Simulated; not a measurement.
# Ladder of methods for the band gap of chalcopyrite CuGaS2

Reference value: 2.5 eV (measured, temperature not stated, not corrected to a static lattice, direct or pseudo-direct at Γ; as tabulated in Ghosh et al. (2024), arXiv:2401.16805).

```
level (code)               value (eV)  cell (Å³/atom)
----------------------  -------------  --------------
LDA            0.62 (direct)           18.75
LDA+SOC        0.61 (direct)           18.75
BLYP              (withheld)           18.75
PBE            0.74 (direct)           18.75
PBEsol         0.67 (direct)           18.75
revPBE         0.60 (direct)           19.67
PBE-D4         0.86 (direct)           18.39
PBEsol-D3(BJ)  0.95 (direct)           17.76
rVV10             (withheld)           19.41
r²SCAN-D4         (withheld)           18.35
r²SCAN+rVV10   1.28 (direct)           18.38
HSE06             (withheld)           18.95
```

Problem. Complete the blanks.

Solution. 
- BLYP, value (eV): 0.72 (direct)
- rVV10, value (eV): 0.46 (direct)
- r²SCAN-D4, value (eV): 1.32 (direct)
- HSE06, value (eV): 2.15 (direct)

Differences against the reference: LDA -1.88 eV, LDA+SOC -1.89 eV, BLYP -1.78 eV, PBE -1.76 eV, PBEsol -1.83 eV, revPBE -1.90 eV, PBE-D4 -1.64 eV, PBEsol-D3(BJ) -1.55 eV, rVV10 -2.04 eV, r²SCAN-D4 -1.18 eV, r²SCAN+rVV10 -1.22 eV, HSE06 -0.35 eV.

The best agreement in this table is that of HSE06 (-0.35 eV). Farthest off: rVV10 (-2.04 eV). Of these only HSE06 lands within 0.5 eV. All 12 levels lie below the reference.

Semilocal Kohn–Sham gaps run low as a rule, and all computed values are for a static lattice, while measured ones hold electron–phonon shifts unless said otherwise. Levels without +SOC have no spin–orbit coupling; where heavier elements are present it shifts gaps, mostly down, and can invert bands.  Values are at the level's own relaxed cell; LDA at the measured cell (atoms relaxed with PBEsol); LDA+SOC at the measured cell (atoms relaxed with PBEsol); BLYP at the measured cell (atoms relaxed with PBEsol); PBE at the measured cell (atoms relaxed with PBEsol); PBEsol at the measured cell (atoms relaxed with PBEsol). Cutoffs and k meshes differ between the levels. The program's density-functional and Hartree–Fock values are scalar-relativistic unless marked +SOC, with PAW data made under PBE.

Differences are worked out from the printed values.
